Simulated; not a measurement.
**LiH₂+ (singlet): wave-function methods side by side at scale of all distances = 1.490, cc-pVQZ**

Aim: climb from Hartree-Fock through coupled cluster for LiH₂+ (singlet) at one geometry and basis, and see what each rung misses.

Computed with an electronic-structure code, Gaussian basis. Level: cc-pVQZ, core rule «outside noble gas», up to 1 orbitals frozen.

To be run: UHF; CCSD(T) on RHF; BCCD(T) on RHF; Full CI in the symmetry of the determinant.

22 further runs of the same task are left out: 19 that didn't finish, 3 set aside as unsound or not needed. Runs told in other sessions of the task aren't counted.

## Step 1: The geometry

The geometry derives from a PBE0/def2-TZVP stationary point (not a proven minimum). All distances are scaled together.

3 atoms, charge 1, spin multiplicity 1.

Atoms are counted from 1 here; the program's logs count them from 0.

No contacts short enough for the rule that draws bonds.

In the tables R marks a restricted determinant and U an unrestricted one; energies count from the table's Hartree-Fock row.

## Step 2: UHF

Input file in.yaml:

```yaml
crystal:
  periodic: [false, false, false]
  atoms:
    - {symbol: Li, position_ang: [0.000000, 0.000000, -0.655200]}
    - {symbol: H, position_ang: [0.000000, 0.561904, 2.255960]}
    - {symbol: H, position_ang: [0.000000, -0.561904, 2.255960]}
basis:
  gaussian: {orbitals: cc-pVQZ}
total_charge: 1
magnetization: {spin_polarized: true, initial_magnetization: 0}
hamiltonian: {xc: hf}
output: {orbitals: {seedname: orbitals}}
```

The run is started by

```sh
$ dft run in.yaml --threads 1 --pin off --events-out ev --progress --plain --max-ram 2393MiB
```

The program printed:

```text
Functional definition: HF
  name "HF"
  cite "Fock, Z. Phys. 61, 126 (1930) doi:10.1007/BF01340294"
  parent pbe
  exchange = exact_x
  correlation = 0
318 factors; their error is unknown
mean field evaluation 1: about -226.4179 eV, gradient 2.2e0 eV
mean field evaluation 2: about -226.4616 eV, gradient 4.4e-1 eV
mean field evaluation 4: about -226.4597 eV, gradient 8.8e-2 eV
mean field evaluation 8: about -226.4131 eV, gradient 2.2e0 eV
mean field evaluation 16: about -226.3783 eV, gradient 8.7e-1 eV
mean field evaluation 32: about -226.4642 eV, gradient 6.3e-2 eV
mean field -226.45977786 eV, -8.3222433364 hartree, gradient 3.8e-5 eV, S^2 0.000000; 0 other end points of the search recorded, 0 dependent functions left out
reference -226.45977786 eV, -8.3222433364 hartree; 2, 2 occupied and 113, 113 virtual orbitals, 318 factors
Total energy: -226.45977786 eV, -8.3222433364 hartree
```

Wall time 0.51 s (1 thread of Intel Xeon at 2.60GHz, shared host).

From the report: ⟨S²⟩ of the determinant 0.000 (pure singlet: 0.00).

The unrestricted search falls back on the restricted solution.

## Step 3: CCSD(T) on RHF

Edit in.yaml of step 2 so:

```diff
@@ -9,4 +9,4 @@
 total_charge: 1
-magnetization: {spin_polarized: true, initial_magnetization: 0}
-hamiltonian: {xc: hf}
-output: {orbitals: {seedname: orbitals}}
+magnetization: {spin_polarized: false}
+correlation: {method: ccsd_t, electrons: outside_noble_gas}
+output: {forces: true}
```

Same command.

The program printed (excerpt; [...] marks lines left out):

```text
Functional definition: HF
  name "HF"
  cite "Fock, Z. Phys. 61, 126 (1930) doi:10.1007/BF01340294"
  parent pbe
[...]
639 factors; integrals over basis functions are off by at most 9.4e-4 eV
[...]
mean field -226.45977403 eV, -8.3222431956 hartree, gradient 2.3e-6 eV, S^2 0.000000; 0 other end points of the search recorded, 0 dependent functions left out
1 core orbitals not correlated: weight in the atoms' cores, before any rotation towards them, 1.000 or more for the frozen orbitals, at most 0.000 for the correlated occupied ones
reference -226.45977403 eV, -8.3222431956 hartree; 1, 1 occupied and 113, 113 virtual orbitals, 639 factors
second order -0.96413818 eV of doubles, -0.00000000 eV of singles
cycle   1  -1.13793112 eV  change   -1.7e-1 eV  update   4.2e-2
[...]
cycle   9  -1.28102041 eV  change   -1.8e-6 eV  update   9.5e-7
perturbative correction -0.00000000 eV, -0.0000000000 hartree
[...]
Total energy: -227.74079444 eV, -8.3693198275 hartree
Atom 0 at     0.000000     0.000000    -0.655200 Å, force     0.000000     0.000000     0.195849 eV/Å
Atom 1 at     0.000000     0.561904     2.255960 Å, force    -0.000000    -4.504521    -0.097924 eV/Å
Atom 2 at     0.000000    -0.561904     2.255960 Å, force    -0.000000     4.504521    -0.097924 eV/Å
Dipole moment:     0.000000    -0.000000    -1.034561 e Å
```

Run time: 9.5 s. Hardware: 1 thread of Intel Xeon at 2.60GHz, shared host; peak memory 0.73 GiB.

From the report: correlation -1.2810 eV; T1 0.015; largest double amplitude 0.08.

## Step 4: BCCD(T) on RHF

Edit in.yaml of step 3 so:

```diff
@@ -10,3 +10,2 @@
 magnetization: {spin_polarized: false}
-correlation: {method: ccsd_t, electrons: outside_noble_gas}
-output: {forces: true}
+correlation: {method: bccd_t, electrons: outside_noble_gas}
```

Launched as before.

The program printed (excerpt; [...] marks lines left out):

```text
Functional definition: HF
  name "HF"
  cite "Fock, Z. Phys. 61, 126 (1930) doi:10.1007/BF01340294"
  parent pbe
[...]
639 factors; integrals over basis functions are off by at most 9.4e-4 eV
[...]
mean field -226.45977403 eV, -8.3222431956 hartree, gradient 2.3e-6 eV, S^2 0.000000; 0 other end points of the search recorded, 0 dependent functions left out
1 core orbitals not correlated: weight in the atoms' cores, before any rotation towards them, 1.000 or more for the frozen orbitals, at most 0.000 for the correlated occupied ones
reference -226.45977403 eV, -8.3222431956 hartree; 1, 1 occupied and 113, 113 virtual orbitals, 639 factors
second order -0.96413818 eV of doubles, -0.00000000 eV of singles
cycle   1  -1.14092424 eV  change   -1.8e-1 eV  update   4.2e-2
[...]
cycle   9  -1.28102050 eV  change   -1.9e-6 eV  update   8.5e-7
perturbative correction 0.00000000 eV, 0.0000000000 hartree
Total energy: -227.74079453 eV, -8.3693198307 hartree
```

Run time: 2.6 s. Hardware: 1 thread of Intel Xeon at 2.60GHz, shared host; peak memory 0.48 GiB.

From the report: correlation -1.2810 eV; largest double amplitude 0.08.

## Step 5: Full CI in the symmetry of the determinant

Edit in.yaml of step 4 so:

```diff
@@ -7,5 +7,4 @@
 basis:
-  gaussian: {orbitals: cc-pVQZ}
+  gaussian: {orbitals: cc-pVQZ, occupation: {up: {"A1": 2}, down: {"A1": 2}}}
 total_charge: 1
-magnetization: {spin_polarized: false}
-correlation: {method: bccd_t, electrons: outside_noble_gas}
+correlation: {method: fci, electrons: outside_noble_gas}
```

Same command.

The program printed:

```text
Functional definition: HF
  name "HF"
  cite "Fock, Z. Phys. 61, 126 (1930) doi:10.1007/BF01340294"
  parent pbe
  exchange = exact_x
  correlation = 0
1338 factors; integrals over basis functions are off by at most 1.8e-7 eV
mean field evaluation 1: about -226.4134 eV, gradient 3.2e0 eV
mean field evaluation 2: about -226.4604 eV, gradient 1.6e-2 eV
mean field evaluation 4: about -226.4598 eV, gradient 3.0e-6 eV
mean field -226.45977319 eV, -8.3222431647 hartree, gradient 3.1e-7 eV, S^2 0.000000; 0 other end points of the search recorded, 0 dependent functions left out
1 core orbitals not correlated: weight in the atoms' cores, before any rotation towards them, 1.000 or more for the frozen orbitals, at most 0.000 for the correlated occupied ones
reference -226.45977319 eV, -8.3222431647 hartree; 1, 1 occupied and 113, 113 virtual orbitals, 1338 factors
Error: with vectors over 3588 determinants and the model space of their search the run needs 2.98 GiB of the host's memory, and 2.33 GiB are given
refused for memory
```

It took 4.2 s on 1 thread of Intel Xeon at 2.60GHz, shared host; peak memory 0.66 GiB.

The run was refused for memory; it gives no energy for the table.

## Step 6: The ladder

Rows without a time are mean-field rows or come out of runs for another level: lower rungs of the coupled-cluster runs, or the Hartree-Fock search. The times of RCCSD(T) include forces.

| method | energy from the lowest RHF (meV) | from RCCSD(T) (meV) | time |
| --- | --- | --- | --- |
| RHF | 0.0 | +1281.0 |  |
| RMP2 | -964.1 | +316.9 |  |
| RCCSD | -1281.0 | 0.0 |  |
| RCCSD(T) | -1281.0 | 0 | 9.5 s |
| BCCD(T) | -1281.0 | 0.0 | 2.6 s |

## Step 7: Results

| quantity | value |
| --- | --- |
| RCCSD(T) from the RHF energy | -1.2810 eV |
| RMP2 from RCCSD(T) | +316.9 meV |
| RCCSD from RCCSD(T) | 0.0 meV |
| T1 diagnostic | 0.015 |

With two correlated electrons CCSD is exact in the basis. RMP2 recovers 75 % of the correlation energy that RCCSD(T) gives.
